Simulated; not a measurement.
**BNH (quartet): one geometry, many settings at distance B1–H3 = 1.898 Å**

Aim: run BNH (quartet) at one geometry under a spread of methods and options, and see what each costs and gives.

Method: the settings change from run to run; program: unnamed code, Gaussian basis.

19 further runs of the same task are left out: 2 for a known fault of the program, 1 for a mislabelled method, 14 that didn't finish, 2 set aside as unsound or not needed.

## Step 1: The system

The geometry derives from a PBE0/def2-TZVP stationary point (not a proven minimum). One bond is set to the value named and the two fragments are kept rigid.

3 atoms, charge 0, spin multiplicity 4.

Atoms are counted from 1 here; the program's logs count them from 0.

Bond lengths: B1–N2 1.503 Å.

## Step 2: CCSD(T)/cc-pVDZ

Input file in.yaml:

```yaml
crystal:
  periodic: [false, false, false]
  atoms:
    - {symbol: B, position_ang: [0.000000, -0.206670, 0.756536]}
    - {symbol: N, position_ang: [0.000000, 0.065983, -0.721453]}
    - {symbol: H, position_ang: [0.000000, 1.299781, 1.911096]}
basis:
  gaussian: {orbitals: cc-pVDZ}
magnetization: {spin_polarized: true, initial_magnetization: 3}
hamiltonian: {xc: {name: r2SCAN}}
correlation: {method: ccsd_t, electrons: all, diis_vectors: 4}
output: {forces: true}
```

Run with:

```console
$ dft run in.yaml --threads 1 --pin off --events-out ev --progress --plain --max-ram 2393MiB
```

What it wrote (excerpt; [...] marks lines left out):

```text
Functional definition: r2SCAN
  name "r2SCAN"
  cite "Furness, Kaplan, Ning, Perdew & Sun, J. Phys. Chem. Lett. 11, 8208 (2020) doi:10.1021/acs.jpclett.0c02405"
  cite "Furness, Kaplan, Ning, Perdew & Sun, J. Phys. Chem. Lett. 11, 9248 (2020) doi:10.1021/acs.jpclett.0c03077"
  parent r2scan
[...]
314 factors; integrals over basis functions are off by at most 1.5e-3 eV
[...]
mean field -2173.55643857 eV, -79.8767258281 hartree, gradient 1.5e-6 eV, S^2 3.801157; 7 other end points of the search recorded, 0 dependent functions left out
reference -2162.86602658 eV, -79.4838604335 hartree; 8, 5 occupied and 25, 28 virtual orbitals, 314 factors
second order -4.85454358 eV of doubles, -0.32776773 eV of singles
cycle   1  -5.42085749 eV  change   -2.3e-1 eV  update   7.9e-2
[...]
cycle  24  -5.79326792 eV  change   -1.5e-7 eV  update   1.6e-7
perturbative correction -0.19974543 eV, -0.0073405091 hartree
[...]
Total energy: -2168.85903992 eV, -79.7040996117 hartree
Atom 0 at     0.000000    -0.206670     0.756536 Å, force     0.000000     1.641655     0.742701 eV/Å
Atom 1 at     0.000000     0.065983    -0.721453 Å, force    -0.000000     0.093164     0.828180 eV/Å
Atom 2 at     0.000000     1.299781     1.911096 Å, force     0.000000    -1.734819    -1.570881 eV/Å
Dipole moment:    -0.000000    -0.183807    -0.016181 e Å
```

Run time: 6.5 s. Hardware: 1 thread of Arm Neoverse V1, shared host.

From the report: ⟨S²⟩ of the determinant 3.801 (pure quartet: 3.75); correlation -5.9930 eV; T1 0.028; largest double amplitude 0.11. The orbitals are Kohn-Sham ones, so correlation energy and T1 don't compare with those on Hartree-Fock orbitals.

## Step 3: CASSCF(3,5)/cc-pVDZ

Input file in.yaml:

```yaml
crystal:
  periodic: [false, false, false]
  atoms:
    - {symbol: B, position_ang: [0.000000, -0.206670, 0.756536]}
    - {symbol: N, position_ang: [0.000000, 0.065983, -0.721453]}
    - {symbol: H, position_ang: [0.000000, 1.299781, 1.911096]}
basis:
  gaussian: {orbitals: cc-pVDZ}
magnetization: {spin_polarized: false, initial_magnetization: 3}
correlation: {active_space: {window: {electrons: 3, orbitals: 5}, states: [{multiplicity: 4, weights: [1, 1, 1, 0.5]}]}}
```

The command is unchanged.

What it wrote (excerpt; [...] marks lines left out):

```text
Functional definition: HF
  name "HF"
  cite "Fock, Z. Phys. 61, 126 (1930) doi:10.1007/BF01340294"
  parent pbe
[...]
595 factors; integrals over basis functions are off by at most 1.3e-7 eV
[...]
mean field -2163.03516656 eV, -79.4900762130 hartree, gradient 2.8e-6 eV, S^2 3.750000; 8 other end points of the search recorded, 0 dependent functions left out
reference -2163.03516656 eV, -79.4900762130 hartree; 8, 5 occupied and 25, 28 virtual orbitals, 595 factors
state -2162.86648038 eV, -79.4838771103 hartree
state -2160.00074562 eV, -79.3785633004 hartree
state -2157.32503698 eV, -79.2802328216 hartree
state -2154.53269637 eV, -79.1776161969 hartree
Total energy: -2159.27388890 eV, -79.3518518088 hartree
```

It took 0.9 s on 1 thread of Arm Neoverse V1, shared host.

From the report: 10 determinants; active occupations (of the averaged states) 1.00, 0.86, 0.43, 0.43, 0.29.

## Step 4: BCCD(T) on ROHF/cc-pVDZ

Changes to in.yaml since step 3:

```diff
@@ -9,2 +9,3 @@
 magnetization: {spin_polarized: false, initial_magnetization: 3}
-correlation: {active_space: {window: {electrons: 3, orbitals: 5}, states: [{multiplicity: 4, weights: [1, 1, 1, 0.5]}]}}
+correlation: {method: bccd_t, electrons: all}
+output: {forces: true}
```

The command is unchanged.

What it wrote (excerpt; [...] marks lines left out):

```text
Functional definition: HF
  name "HF"
  cite "Fock, Z. Phys. 61, 126 (1930) doi:10.1007/BF01340294"
  parent pbe
[...]
314 factors; integrals over basis functions are off by at most 1.5e-3 eV
[...]
mean field -2163.03514755 eV, -79.4900755146 hartree, gradient 2.8e-6 eV, S^2 3.750000; 11 other end points of the search recorded, 0 dependent functions left out
[...]
determinant -2163.03514755 eV, -79.4900755146 hartree, with singles and doubles -2168.65506751 eV, -79.6966037639 hartree
determinant -2161.45379153 eV, -79.4319617526 hartree, with singles and doubles -2167.75770381 eV, -79.6636262562 hartree
determinant -2161.19247625 eV, -79.4223585933 hartree, with singles and doubles -2167.75202849 eV, -79.6634176919 hartree
determinant -2161.19056543 eV, -79.4222883721 hartree, with singles and doubles -2167.64976238 eV, -79.6596594815 hartree
determinant -2160.15622753 eV, -79.3842771554 hartree, with singles and doubles -2166.33566312 eV, -79.6113672247 hartree
reference -2163.03514755 eV, -79.4900755146 hartree; 8, 5 occupied and 25, 28 virtual orbitals, 314 factors
second order -4.42256059 eV of doubles, -0.14315773 eV of singles
cycle   1  -5.63889035 eV  change   -1.9e-2 eV  update   1.9e-2
[...]
cycle  19  -5.63667837 eV  change    1.7e-7 eV  update   8.0e-7
perturbative correction -0.18483018 eV, -0.0067923838 hartree
[...]
Total energy: -2168.85665610 eV, -79.7040120077 hartree
Atom 0 at     0.000000    -0.206670     0.756536 Å, force     0.000000     1.652359     0.764166 eV/Å
Atom 1 at     0.000000     0.065983    -0.721453 Å, force    -0.000000     0.093320     0.812320 eV/Å
Atom 2 at     0.000000     1.299781     1.911096 Å, force     0.000000    -1.745679    -1.576486 eV/Å
Dipole moment:    -0.000000    -0.184373    -0.018877 e Å
```

It took 5 s on 1 thread of Arm Neoverse V1, shared host.

From the report: correlation -5.8215 eV; largest double amplitude 0.12.

## Step 5: CCSDT(Q) on UHF/STO-3G

Input file in.yaml:

```yaml
crystal:
  periodic: [false, false, false]
  atoms:
    - {symbol: B, position_ang: [0.000000, -0.206670, 0.756536]}
    - {symbol: N, position_ang: [0.000000, 0.065983, -0.721453]}
    - {symbol: H, position_ang: [0.000000, 1.299781, 1.911096]}
basis:
  gaussian: {orbitals: STO-3G, fitting: {mean_field: def2-universal-jkfit}}
magnetization: {spin_polarized: true, initial_magnetization: 3}
correlation: {method: ccsdt_q, electrons: outside_noble_gas, diis_vectors: 2}
scf: {lower_state_search: full}
```

The command is unchanged.

What it wrote (excerpt; [...] marks lines left out):

```text
Functional definition: HF
  name "HF"
  cite "Fock, Z. Phys. 61, 126 (1930) doi:10.1007/BF01340294"
  parent pbe
[...]
170 factors; integrals over basis functions are off by at most 7.1e-3 eV
[...]
mean field -2134.33370130 eV, -78.4353168193 hartree, gradient 2.5e-6 eV, S^2 4.021549; 18 other end points of the search recorded, 0 dependent functions left out
determinant -2134.33370130 eV, -78.4353168193 hartree, with singles and doubles -2136.37316759 eV, -78.5102658230 hartree
determinant -2133.53253588 eV, -78.4058745332 hartree, with singles and doubles -2136.24147132 eV, -78.5054260746 hartree
determinant -2133.52347212 eV, -78.4055414462 hartree, with singles and doubles -2136.27294307 eV, -78.5065826402 hartree
determinant -2132.62617478 eV, -78.3725663773 hartree, with singles and doubles -2135.50437913 eV, -78.4783384360 hartree
[...]
determinant -2128.91569185 eV, -78.2362086446 hartree, with singles and doubles -2129.86646227 eV, -78.2711488131 hartree
determinant -2134.33370130 eV, -78.4353168193 hartree, with singles and doubles -2136.39117563 eV, -78.5109276066 hartree
determinant -2133.53253588 eV, -78.4058745332 hartree, with singles and doubles -2136.30050263 eV, -78.5075954350 hartree
determinant -2133.52347212 eV, -78.4055414462 hartree, with singles and doubles -2136.32293375 eV, -78.5084197637 hartree
2 core orbitals not correlated: weight in the atoms' cores, before any rotation towards them, 1.000 or more for the frozen orbitals, at most 0.000 for the correlated occupied ones
reference -2134.33370130 eV, -78.4353168193 hartree; 6, 3 occupied and 3, 6 virtual orbitals, 170 factors
second order -0.96051409 eV of doubles, -0.00000000 eV of singles
cycle   1  -1.28912515 eV  change   -3.3e-1 eV  update   7.9e-2
[...]
cycle  63  -2.16642739 eV  change   -9.1e-7 eV  update   7.5e-7
perturbative correction -0.00622224 eV, -0.0002286631 hartree
Total energy: -2136.50635093 eV, -78.5151602205 hartree
```

Wall time 2.3 s (1 thread of Arm Neoverse V1, shared host).

From the report: ⟨S²⟩ of the determinant 4.022 (pure quartet: 3.75); correlation -2.1726 eV; T1 0.073; largest double amplitude 0.17.

## Step 6: NEVPT4(SD)(5,6)/cc-pVDZ

Input file in.yaml:

```yaml
crystal:
  periodic: [false, false, false]
  atoms:
    - {symbol: B, position_ang: [0.000000, -0.206670, 0.756536]}
    - {symbol: N, position_ang: [0.000000, 0.065983, -0.721453]}
    - {symbol: H, position_ang: [0.000000, 1.299781, 1.911096]}
basis:
  gaussian: {orbitals: cc-pVDZ}
magnetization: {spin_polarized: false, initial_magnetization: 3}
correlation: {method: fic_nevpt4_sd, electrons: outside_noble_gas, active_space: {window: {electrons: 5, orbitals: 6}, states: [{multiplicity: 4, weights: [1, 0.5, 1, 1]}, {multiplicity: 6, weights: [1]}], root: 3}}
```

The command is unchanged.

What it wrote (excerpt; [...] marks lines left out):

```text
Functional definition: HF
  name "HF"
  cite "Fock, Z. Phys. 61, 126 (1930) doi:10.1007/BF01340294"
  parent pbe
[...]
595 factors; integrals over basis functions are off by at most 1.3e-7 eV
[...]
mean field -2163.03516656 eV, -79.4900762130 hartree, gradient 2.8e-6 eV, S^2 3.750000; 8 other end points of the search recorded, 0 dependent functions left out
reference -2163.03516656 eV, -79.4900762130 hartree; 8, 5 occupied and 25, 28 virtual orbitals, 595 factors
state -2163.90330739 eV, -79.5219798002 hartree
state -2162.59539277 eV, -79.4739148245 hartree
state -2162.13819728 eV, -79.4571132002 hartree
state -2161.63833017 eV, -79.4387434225 hartree
state -2163.90330739 eV, -79.5219798002 hartree; corrected -2168.64846837 eV, -79.6963612500 hartree
state -2162.59539277 eV, -79.4739148245 hartree; corrected -2167.50102958 eV, -79.6541936520 hartree
state -2162.13819728 eV, -79.4571132002 hartree; corrected -2167.22866047 eV, -79.6441842718 hartree
state -2161.63833017 eV, -79.4387434225 hartree; corrected -2166.26937937 eV, -79.6089313418 hartree
state -2160.39217333 eV, -79.3929480035 hartree
state -2160.39217333 eV, -79.3929480035 hartree; corrected -2164.74648403 eV, -79.5529659702 hartree
Total energy: -2166.26937937 eV, -79.6089313418 hartree
```

Wall time 1.8 s (1 thread of Arm Neoverse V1, shared host).

From the report: 46 determinants; active occupations (of the averaged states) 1.34, 1.17, 1.07, 0.84, 0.50, 0.08.

## Step 7: CCSDT(Q) on ROHF/6-31G*

Input file in.yaml:

```yaml
crystal:
  periodic: [false, false, false]
  atoms:
    - {symbol: B, position_ang: [0.000000, -0.206670, 0.756536]}
    - {symbol: N, position_ang: [0.000000, 0.065983, -0.721453]}
    - {symbol: H, position_ang: [0.000000, 1.299781, 1.911096]}
basis:
  gaussian: {orbitals: "6-31G*"}
magnetization: {spin_polarized: false, initial_magnetization: 3}
correlation: {method: ccsdt_q, electrons: outside_noble_gas, diis_vectors: 2}
accuracy: high
```

Same command.

What it wrote (excerpt; [...] marks lines left out):

```text
Functional definition: HF
  name "HF"
  cite "Fock, Z. Phys. 61, 126 (1930) doi:10.1007/BF01340294"
  parent pbe
[...]
608 factors; integrals over basis functions are off by at most 3.3e-9 eV
[...]
mean field -2162.77525892 eV, -79.4805247835 hartree, gradient 2.0e-8 eV, S^2 3.750000; 10 other end points of the search recorded, 0 dependent functions left out
[...]
determinant -2162.77525892 eV, -79.4805247835 hartree, with singles and doubles -2168.20891345 eV, -79.6802079045 hartree
determinant -2161.16744291 eV, -79.4214386349 hartree, with singles and doubles -2167.36086541 eV, -79.6490427137 hartree
determinant -2160.92129193 eV, -79.4123927534 hartree, with singles and doubles -2167.32398316 eV, -79.6476873161 hartree
determinant -2159.86858630 eV, -79.3737065349 hartree, with singles and doubles -2165.92486541 eV, -79.5962706873 hartree
2 core orbitals not correlated: weight in the atoms' cores, before any rotation towards them, 1.000 or more for the frozen orbitals, at most 0.000 for the correlated occupied ones
reference -2162.77525892 eV, -79.4805247835 hartree; 6, 3 occupied and 24, 27 virtual orbitals, 608 factors
second order -4.22574952 eV of doubles, -0.13856574 eV of singles
cycle   1  -4.99314731 eV  change   -6.2e-1 eV  update   9.0e-2
[...]
cycle  75  -5.69043510 eV  change   5.9e-10 eV  update  5.4e-10
perturbative correction -0.01205379 eV, -0.0004429687 hartree
Total energy: -2168.47774781 eV, -79.6900873849 hartree
```

It took 22 s on 1 thread of Arm Neoverse V1, shared host.

From the report: correlation -5.7025 eV; T1 0.071; largest double amplitude 0.19.

## Step 8: The runs in one table

```csv
level,correlated,functions,energy (eV),time
CCSD(T)/cc-pVDZ (on r2SCAN orbitals),all,33,-2168.8590,6.5 s
"CASSCF(3,5)/cc-pVDZ (mean of several states)",,33,-2159.2739,0.9 s
BCCD(T) on ROHF/cc-pVDZ,all,33,-2168.8567,5 s
CCSDT(Q) on UHF/STO-3G,outside noble gas,11,-2136.5064,2.3 s
"NEVPT4(SD)(5,6)/cc-pVDZ (excited root 3 of an average)",outside noble gas,33,-2166.2694,1.8 s
CCSDT(Q) on ROHF/6-31G*,outside noble gas,32,-2168.4777,22 s
```

## Step 9: Results

| quantity | value |
| --- | --- |
| runs | 6 |
| quickest | CASSCF(3,5)/cc-pVDZ (mean of several states), 0.9 s |
| slowest | CCSDT(Q) on ROHF/6-31G*, 22 s |

**Reading.** Total energies in different bases, with other cores or another treatment of relativity can't be set against each other. CCSDT(Q) on ROHF/6-31G* took 24 times as long as CASSCF(3,5)/cc-pVDZ (mean of several states); the jobs differ in more than the method.
